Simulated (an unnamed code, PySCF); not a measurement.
## Zinc-blende InAs, equilibrium lattice constant a

Reference value: 6.047 Å (measured, static lattice: zero-point anharmonic expansion removed; as tabulated in Mejia-Rodriguez and Trickey (2018), arXiv:1807.09216).

**Question.** Which of these levels comes closest to the reference?
A) CCSD(T) with the In 4d shell left uncorrelated (PySCF)
B) Hartree–Fock (unnamed code)
C) PBE (unnamed code)
D) PBE-D3(BJ) (unnamed code)

**Answer.** D, PBE-D3(BJ) (unnamed code)

| level (code) | value (Å) | error (%) |
|---|---|---|
| PBE (unnamed code) | 6.186 | +2.30 |
| PBE-D3(BJ) (unnamed code) | 6.111 | +1.06 |
| Hartree–Fock (unnamed code) | 6.175 | +2.12 |
| CCSD(T), In 4d uncorrelated (PySCF) | 6.190 ± 0.02 | +2.36 |

Closest of the ranked levels: PBE-D3(BJ) (+1.06 %). Once the reference is moved by up to 0.10 % (a margin picked here for doubts on the reference and the settings) and values within 0.10 % count as equal, the farthest can be CCSD(T) (+2.36 %) or PBE (+2.30 %). Every ranked level misses the reference by more than 0.3 %. Even the nearest is off by 1.06 %. All 4 levels lie above the reference.

A ± on a computed value is a rough bar: the spread of its extrapolation, a floor set from checks against published values, or a statistical error. The bar on CCSD(T) doesn't cover pseudopotential and frozen-core errors. Leaving In 4d out of the correlation can shift the lattice constant noticeably, so this row doesn't show what CCSD(T) gives with that shell correlated. Cutoffs and k meshes differ between the levels. The unnamed code's density-functional and Hartree–Fock values are scalar-relativistic unless marked +SOC, with PAW data made under PBE.

Differences are worked out from the printed values.
